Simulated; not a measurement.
# AlBH₂ (singlet): the correlation ladder at scale of all distances = 1.099, cc-pVDZ, part 2 of 2

Gaussian basis; cc-pVDZ, core rule «outside noble gas», up to 6 orbitals frozen. Earlier steps stand in the parts before.

## (9) CASSCF and MRCISD+Q, 2 electrons in 2 orbitals

in.yaml reads:

```yaml
crystal:
  periodic: [false, false, false]
  atoms:
    - {symbol: B, position_ang: [0.000000, 0.000000, 1.631779]}
    - {symbol: Al, position_ang: [0.000000, 0.000000, -0.830477]}
    - {symbol: H, position_ang: [0.000000, 1.104473, 2.364412]}
    - {symbol: H, position_ang: [0.000000, -1.104473, 2.364412]}
basis:
  gaussian: {orbitals: cc-pVDZ}
correlation: {method: fic_mrcisd_q, electrons: outside_noble_gas, active_space: {window: {electrons: 2, orbitals: 2}}}
```

On the command line:

```console
$ dft run in.yaml --threads 1 --pin off --events-out ev --progress --plain --max-ram 2393MiB
```

The log of the run:

```text
Functional definition: HF
  name "HF"
  cite "Fock, Z. Phys. 61, 126 (1930) doi:10.1007/BF01340294"
  parent pbe
  exchange = exact_x
  correlation = 0
401 factors; integrals over basis functions are off by at most 1.1e-3 eV
mean field evaluation 1: about -7282.7383 eV, gradient 1.0e1 eV
mean field evaluation 2: about -7282.7384 eV, gradient 1.0e1 eV
mean field evaluation 4: about -7283.5834 eV, gradient 9.9e-1 eV
mean field evaluation 8: about -7283.5925 eV, gradient 3.9e-4 eV
mean field -7283.59249696 eV, -267.6670872668 hartree, gradient 1.3e-6 eV, S^2 0.000000; 0 other end points of the search recorded, 0 dependent functions left out; unrestricted orbitals would lower it
reference -7283.59249696 eV, -267.6670872668 hartree; 10, 10 occupied and 32, 32 virtual orbitals, 401 factors
state -7284.05220288 eV, -267.6839811477 hartree
contracted CI cycle   1: correlation 0.00000000 eV, 0.0000000000 hartree, residual 1.36e1 eV
contracted CI cycle   2: correlation -3.62007105 eV, -0.1330351574 hartree, residual 2.23e0 eV
contracted CI cycle   3: correlation -3.75334404 eV, -0.1379328492 hartree, residual 7.27e-1 eV
contracted CI cycle   4: correlation -3.76929049 eV, -0.1385188707 hartree, residual 2.93e-1 eV
contracted CI cycle   5: correlation -3.77170090 eV, -0.1386074516 hartree, residual 1.15e-1 eV
contracted CI cycle   6: correlation -3.77207841 eV, -0.1386213247 hartree, residual 5.05e-2 eV
contracted CI cycle   7: correlation -3.77215827 eV, -0.1386242594 hartree, residual 2.31e-2 eV
contracted CI cycle   8: correlation -3.77217273 eV, -0.1386247909 hartree, residual 9.24e-3 eV
contracted CI cycle   9: correlation -3.77217483 eV, -0.1386248683 hartree, residual 3.41e-3 eV
contracted CI cycle  10: correlation -3.77217516 eV, -0.1386248801 hartree, residual 1.50e-3 eV
contracted CI cycle  11: correlation -3.77217522 eV, -0.1386248826 hartree, residual 7.20e-4 eV
state -7284.05220288 eV, -267.6839811477 hartree; corrected -7288.21059457 eV, -267.8367992240 hartree
state -7283.95965419 eV, -267.6805800463 hartree
contracted CI cycle   1: correlation 0.00000000 eV, 0.0000000000 hartree, residual 1.35e1 eV
contracted CI cycle   2: correlation -3.67697923 eV, -0.1351264944 hartree, residual 2.48e0 eV
contracted CI cycle   3: correlation -3.83176100 eV, -0.1408146194 hartree, residual 7.80e-1 eV
contracted CI cycle   4: correlation -3.84837735 eV, -0.1414252590 hartree, residual 2.99e-1 eV
contracted CI cycle   5: correlation -3.85098074 eV, -0.1415209320 hartree, residual 1.37e-1 eV
contracted CI cycle   6: correlation -3.85162320 eV, -0.1415445417 hartree, residual 7.61e-2 eV
contracted CI cycle   7: correlation -3.85184051 eV, -0.1415525279 hartree, residual 4.15e-2 eV
contracted CI cycle   8: correlation -3.85189718 eV, -0.1415546103 hartree, residual 1.97e-2 eV
contracted CI cycle   9: correlation -3.85190947 eV, -0.1415550622 hartree, residual 8.86e-3 eV
contracted CI cycle  10: correlation -3.85191189 eV, -0.1415551512 hartree, residual 3.87e-3 eV
contracted CI cycle  11: correlation -3.85191231 eV, -0.1415551666 hartree, residual 1.49e-3 eV
contracted CI cycle  12: correlation -3.85191237 eV, -0.1415551688 hartree, residual 5.75e-4 eV
state -7283.95965419 eV, -267.6805800463 hartree; corrected -7288.24628549 eV, -267.8381108411 hartree
state -7283.95965419 eV, -267.6805800463 hartree; corrected -7288.24628549 eV, -267.8381108411 hartree
WARN: the results are in doubt because another end's mean lies 0.093 eV lower, and its corrected mean 0.036 eV higher
Total energy: -7288.24628549 eV, -267.8381108411 hartree
In doubt: another end's mean lies 0.093 eV lower, and its corrected mean 0.036 eV higher
```

Wall time 1.4 s (1 thread of Arm Neoverse V2, shared host).

From the report: 4 determinants; active occupations 1.97, 0.03. Mind the lines of doubt at the end of the log.

## (10) CASSCF and NEVPT2, 2 electrons in 2 orbitals

Edit in.yaml of step 9 so:

```diff
@@ -9,2 +9,2 @@
   gaussian: {orbitals: cc-pVDZ}
-correlation: {method: fic_mrcisd_q, electrons: outside_noble_gas, active_space: {window: {electrons: 2, orbitals: 2}}}
+correlation: {method: sc_nevpt2, electrons: outside_noble_gas, active_space: {window: {electrons: 2, orbitals: 2}}}
```

Launched as before.

The log of the run:

```text
Functional definition: HF
  name "HF"
  cite "Fock, Z. Phys. 61, 126 (1930) doi:10.1007/BF01340294"
  parent pbe
  exchange = exact_x
  correlation = 0
401 factors; integrals over basis functions are off by at most 1.1e-3 eV
mean field evaluation 1: about -7282.7383 eV, gradient 1.0e1 eV
mean field evaluation 2: about -7282.7384 eV, gradient 1.0e1 eV
mean field evaluation 4: about -7283.5834 eV, gradient 9.9e-1 eV
mean field evaluation 8: about -7283.5925 eV, gradient 3.9e-4 eV
mean field -7283.59249696 eV, -267.6670872668 hartree, gradient 1.3e-6 eV, S^2 0.000000; 0 other end points of the search recorded, 0 dependent functions left out; unrestricted orbitals would lower it
reference -7283.59249696 eV, -267.6670872668 hartree; 10, 10 occupied and 32, 32 virtual orbitals, 401 factors
state -7284.05220288 eV, -267.6839811477 hartree
state -7284.05220288 eV, -267.6839811477 hartree; corrected -7287.07175603 eV, -267.7949476795 hartree
state -7283.95965419 eV, -267.6805800463 hartree
state -7283.95965419 eV, -267.6805800463 hartree; corrected -7287.04146566 eV, -267.7938345288 hartree
state -7284.05220288 eV, -267.6839811477 hartree; corrected -7287.07175603 eV, -267.7949476795 hartree
2 active orbitals were swapped for others, from the solution at -7283.95963968 eV, -267.6805795132 hartree to that at -7284.05217311 eV, -267.6839800538 hartree; typed "places" are swapped only where nearly empty or full, and so, without "given_window_search", are "orbital_numbers", "shells" and a window whose orbitals a file names under [Active]
Total energy: -7287.07175603 eV, -267.7949476795 hartree
```

Run time: 0.99 s. Hardware: 1 thread of Arm Neoverse V2, shared host.

From the report: 2 determinants; active occupations 1.92, 0.08.

## (11) CASSCF and MRCISD+Q, 8 electrons in 10 orbitals

Edit in.yaml of step 10 so:

```diff
@@ -9,2 +9,2 @@
   gaussian: {orbitals: cc-pVDZ}
-correlation: {method: sc_nevpt2, electrons: outside_noble_gas, active_space: {window: {electrons: 2, orbitals: 2}}}
+correlation: {method: fic_mrcisd_q, electrons: outside_noble_gas, active_space: {window: {electrons: 8, orbitals: 10}, shells: [{species: Al, l: s, shell: 3}, {species: Al, l: p, shell: 3}, {species: B, l: s, shell: 2}, {species: B, l: p, shell: 2}, {species: H, l: s, shell: 1}]}}
```

Launched as before.

The log of the run:

```text
Functional definition: HF
  name "HF"
  cite "Fock, Z. Phys. 61, 126 (1930) doi:10.1007/BF01340294"
  parent pbe
  exchange = exact_x
  correlation = 0
780 factors; integrals over basis functions are off by at most 2.3e-7 eV
mean field evaluation 1: about -7282.7383 eV, gradient 1.0e1 eV
mean field evaluation 2: about -7282.7384 eV, gradient 1.0e1 eV
mean field evaluation 4: about -7283.5835 eV, gradient 9.9e-1 eV
mean field evaluation 8: about -7283.5925 eV, gradient 4.3e-4 eV
mean field -7283.59249880 eV, -267.6670873348 hartree, gradient 1.7e-6 eV, S^2 0.000000; 0 other end points of the search recorded, 0 dependent functions left out; unrestricted orbitals would lower it
reference -7283.59249880 eV, -267.6670873348 hartree; 10, 10 occupied and 32, 32 virtual orbitals, 780 factors
state -7286.09597400 eV, -267.7590883514 hartree
contracted CI cycle   1: correlation 0.00000000 eV, 0.0000000000 hartree, residual 1.03e1 eV
contracted CI cycle   2: correlation -1.90287847 eV, -0.0699294939 hartree, residual 2.39e0 eV
contracted CI cycle   3: correlation -2.00867760 eV, -0.0738175402 hartree, residual 5.78e-1 eV
contracted CI cycle   4: correlation -2.01438958 eV, -0.0740274517 hartree, residual 1.46e-1 eV
contracted CI cycle   5: correlation -2.01475056 eV, -0.0740407173 hartree, residual 3.62e-2 eV
contracted CI cycle   6: correlation -2.01477333 eV, -0.0740415543 hartree, residual 9.37e-3 eV
contracted CI cycle   7: correlation -2.01477486 eV, -0.0740416105 hartree, residual 2.49e-3 eV
contracted CI cycle   8: correlation -2.01477497 eV, -0.0740416146 hartree, residual 7.42e-4 eV
state -7286.09597400 eV, -267.7590883514 hartree; corrected -7288.20761807 eV, -267.8366898395 hartree
Total energy: -7288.20761807 eV, -267.8366898395 hartree
Checks for a lower state left out: starts, orbital_swaps
```

Run time: 8 s. Hardware: 1 thread of Arm Neoverse V2, shared host; peak memory 0.54 GiB.

From the report: 11,148 determinants; active occupations 1.98, 1.97, 1.95, 1.87, 0.06, 0.06, 0.03, 0.03, 0.03, 0.03.

## (12) CASSCF and MRCISD+Q(relaxed), 8 electrons in 10 orbitals

in.yaml reads:

```yaml
crystal:
  periodic: [false, false, false]
  atoms:
    - {symbol: B, position_ang: [0.000000, 0.000000, 1.631779]}
    - {symbol: Al, position_ang: [0.000000, 0.000000, -0.830477]}
    - {symbol: H, position_ang: [0.000000, 1.104473, 2.364412]}
    - {symbol: H, position_ang: [0.000000, -1.104473, 2.364412]}
basis:
  gaussian: {orbitals: cc-pVDZ}
correlation: {method: fic_mrcisd_q_relaxed, electrons: outside_noble_gas, active_space: {window: {electrons: 8, orbitals: 10}, shells: [{species: Al, l: s, shell: 3}, {species: Al, l: p, shell: 3}, {species: B, l: s, shell: 2}, {species: B, l: p, shell: 2}, {species: H, l: s, shell: 1}]}}
```

Launched as before.

The log of the run:

```text
Functional definition: HF
  name "HF"
  cite "Fock, Z. Phys. 61, 126 (1930) doi:10.1007/BF01340294"
  parent pbe
  exchange = exact_x
  correlation = 0
780 factors; integrals over basis functions are off by at most 2.3e-7 eV
mean field evaluation 1: about -7282.7383 eV, gradient 1.0e1 eV
mean field evaluation 2: about -7282.7384 eV, gradient 1.0e1 eV
mean field evaluation 4: about -7283.5835 eV, gradient 9.9e-1 eV
mean field evaluation 8: about -7283.5925 eV, gradient 4.3e-4 eV
mean field -7283.59249880 eV, -267.6670873348 hartree, gradient 1.7e-6 eV, S^2 0.000000; 0 other end points of the search recorded, 0 dependent functions left out; unrestricted orbitals would lower it
reference -7283.59249880 eV, -267.6670873348 hartree; 10, 10 occupied and 32, 32 virtual orbitals, 780 factors
state -7286.09597400 eV, -267.7590883514 hartree
contracted CI cycle   1: correlation 0.00000000 eV, 0.0000000000 hartree, residual 1.03e1 eV
contracted CI cycle   2: correlation -1.90287847 eV, -0.0699294939 hartree, residual 2.59e0 eV
contracted CI cycle   3: correlation -2.03134967 eV, -0.0746507234 hartree, residual 9.12e-1 eV
contracted CI cycle   4: correlation -2.04730504 eV, -0.0752370727 hartree, residual 4.21e-1 eV
contracted CI cycle   5: correlation -2.05105955 eV, -0.0753750482 hartree, residual 1.92e-1 eV
contracted CI cycle   6: correlation -2.05189308 eV, -0.0754056800 hartree, residual 8.75e-2 eV
contracted CI cycle   7: correlation -2.05205153 eV, -0.0754115027 hartree, residual 3.90e-2 eV
contracted CI cycle   8: correlation -2.05208006 eV, -0.0754125511 hartree, residual 1.66e-2 eV
contracted CI cycle   9: correlation -2.05208491 eV, -0.0754127296 hartree, residual 7.98e-3 eV
contracted CI cycle  10: correlation -2.05208603 eV, -0.0754127705 hartree, residual 3.63e-3 eV
contracted CI cycle  11: correlation -2.05208628 eV, -0.0754127799 hartree, residual 1.67e-3 eV
contracted CI cycle  12: correlation -2.05208635 eV, -0.0754127822 hartree, residual 8.67e-4 eV
state -7286.09597400 eV, -267.7590883514 hartree; corrected -7288.25217048 eV, -267.8383271104 hartree
Total energy: -7288.25217048 eV, -267.8383271104 hartree
Checks for a lower state left out: starts, orbital_swaps
```

Wall time 9.5 s (1 thread of Arm Neoverse V2, shared host); peak memory 0.54 GiB.

From the report: 11,148 determinants; active occupations 1.98, 1.97, 1.95, 1.87, 0.06, 0.06, 0.03, 0.03, 0.03, 0.03.

## (13) CASSCF and NEVPT2, 8 electrons in 10 orbitals

in.yaml reads:

```yaml
crystal:
  periodic: [false, false, false]
  atoms:
    - {symbol: B, position_ang: [0.000000, 0.000000, 1.631779]}
    - {symbol: Al, position_ang: [0.000000, 0.000000, -0.830477]}
    - {symbol: H, position_ang: [0.000000, 1.104473, 2.364412]}
    - {symbol: H, position_ang: [0.000000, -1.104473, 2.364412]}
basis:
  gaussian: {orbitals: cc-pVDZ}
correlation: {method: sc_nevpt2, electrons: outside_noble_gas, active_space: {window: {electrons: 8, orbitals: 10}, shells: [{species: Al, l: s, shell: 3}, {species: Al, l: p, shell: 3}, {species: B, l: s, shell: 2}, {species: B, l: p, shell: 2}, {species: H, l: s, shell: 1}]}}
```

Same command.

The log of the run:

```text
Functional definition: HF
  name "HF"
  cite "Fock, Z. Phys. 61, 126 (1930) doi:10.1007/BF01340294"
  parent pbe
  exchange = exact_x
  correlation = 0
780 factors; integrals over basis functions are off by at most 2.3e-7 eV
mean field evaluation 1: about -7282.7383 eV, gradient 1.0e1 eV
mean field evaluation 2: about -7282.7384 eV, gradient 1.0e1 eV
mean field evaluation 4: about -7283.5835 eV, gradient 9.9e-1 eV
mean field evaluation 8: about -7283.5925 eV, gradient 4.3e-4 eV
mean field -7283.59249880 eV, -267.6670873348 hartree, gradient 1.7e-6 eV, S^2 0.000000; 0 other end points of the search recorded, 0 dependent functions left out; unrestricted orbitals would lower it
reference -7283.59249880 eV, -267.6670873348 hartree; 10, 10 occupied and 32, 32 virtual orbitals, 780 factors
state -7286.09597400 eV, -267.7590883514 hartree
state -7286.09597400 eV, -267.7590883514 hartree; corrected -7287.52289340 eV, -267.8115266720 hartree
Total energy: -7287.52289340 eV, -267.8115266720 hartree
Checks for a lower state left out: starts, orbital_swaps
```

Run time: 4.8 s. Hardware: 1 thread of Arm Neoverse V2, shared host.

From the report: 11,148 determinants; active occupations 1.98, 1.97, 1.95, 1.87, 0.06, 0.06, 0.03, 0.03, 0.03, 0.03.

## (14) Natural occupations

Natural occupations of the CASSCF valence state about the gap (report; correlated orbitals 1 to 10): 1.977, 1.971, 1.946, 1.870, 0.065, 0.062, 0.030, 0.028, 0.025, 0.025. The count of effectively unpaired electrons, Σ n²(2 − n)², is 0.12; a single determinant of this spin has 0.

## (15) All levels against the top one

The yardstick is RCCSDT(Q), where the cluster series has nearly closed. Rows without a time come out of other runs: HF, MP2 and CCSD of CCSD(T), CCSDT of CCSDT(Q), CASSCF and MRCISD of the multireference runs. The times of RCCSD(T), UCCSD(T) include forces.

| method | energy from the lowest RHF (kcal/mol) | from RCCSDT(Q) (kcal/mol) | time |
| --- | --- | --- | --- |
| RHF | 0.00 | +107.05 |  |
| UHF | -2.01 | +105.04 |  |
| RMP2 | -79.52 | +27.53 |  |
| UMP2 | -75.98 | +31.07 |  |
| CISD | -95.60 | +11.45 | 0.75 s |
| RCCSD | -103.74 | +3.31 |  |
| UCCSD | -103.50 | +3.55 |  |
| RCCSD(T) | -106.29 | +0.76 | 0.69 s |
| UCCSD(T) | -106.15 | +0.90 | 4.1 s |
| BCCD(T) | -106.30 | +0.75 | 0.42 s |
| RCCSDT | -106.91 | +0.14 |  |
| UCCSDT | -106.89 | +0.16 |  |
| RCCSDT(Q) | -107.05 | 0 | 2.3 s |
| UCCSDT(Q) | -107.04 | +0.01 | 15 s |
| CASSCF pair | -10.60 | +96.45 |  |
| NEVPT2 pair | -80.23 | +26.82 | 0.99 s |
| CASSCF valence | -57.73 | +49.32 |  |
| NEVPT2 valence | -90.64 | +16.41 | 4.8 s |
| MRCISD valence | -104.19 | +2.86 |  |
| MRCISD+Q valence | -106.43 | +0.62 | 8 s |
| MRCISD+Q(relaxed) valence | -107.45 | -0.40 | 9.5 s |

Among the levels timed on like hardware and quicker than the yardstick, those that no quicker one beats, quickest first: BCCD(T) (0.42 s, +0.75 kcal/mol).

Not comparable, so not listed: CASSCF and MRCISD+Q, 2 electrons in 2 orbitals (they don't share determinant, frozen orbitals or solution with the rows shown, or repeat one).

## (16) Results

The summary covers parts 1 to 2.

```
                         quantity                                                                                                value
   RCCSDT(Q) below the RHF energy                                                                                           -4.6421 eV
              RMP2 from RCCSDT(Q)                                                                                      +27.53 kcal/mol
              UMP2 from RCCSDT(Q)                                                                                      +31.07 kcal/mol
             RCCSD from RCCSDT(Q)                                                                                       +3.31 kcal/mol
          RCCSD(T) from RCCSDT(Q)                                                                                       +0.76 kcal/mol
          UCCSD(T) from RCCSDT(Q)                                                                                       +0.90 kcal/mol
         UCCSDT(Q) from RCCSDT(Q)                                                                                       +0.01 kcal/mol
       NEVPT2 pair from RCCSDT(Q)                                                                                      +26.82 kcal/mol
    NEVPT2 valence from RCCSDT(Q)                                                                                      +16.41 kcal/mol
  MRCISD+Q valence from RCCSDT(Q)                                                                                       +0.62 kcal/mol
levels within 1 kcal/mol (43 meV)  RCCSD(T), UCCSD(T), BCCD(T), RCCSDT, UCCSDT, UCCSDT(Q), MRCISD+Q valence, MRCISD+Q(relaxed) valence
                    T1 diagnostic                                                                                                0.013
   effectively unpaired electrons                                                                                                 0.12
```

RCCSD(T) misses by +0.76 kcal/mol, 0.7 % of the correlation energy. One determinant dominates. Of the multireference levels listed MRCISD+Q(relaxed) valence comes nearest in total energy (-0.40 kcal/mol), which doesn't show that its space is the better one. These misses are within one basis, not against nature.

BCCD(T) reaches 0.75 kcal/mol from the reference in 0.42 s, where RCCSDT(Q) took 2.3 s.
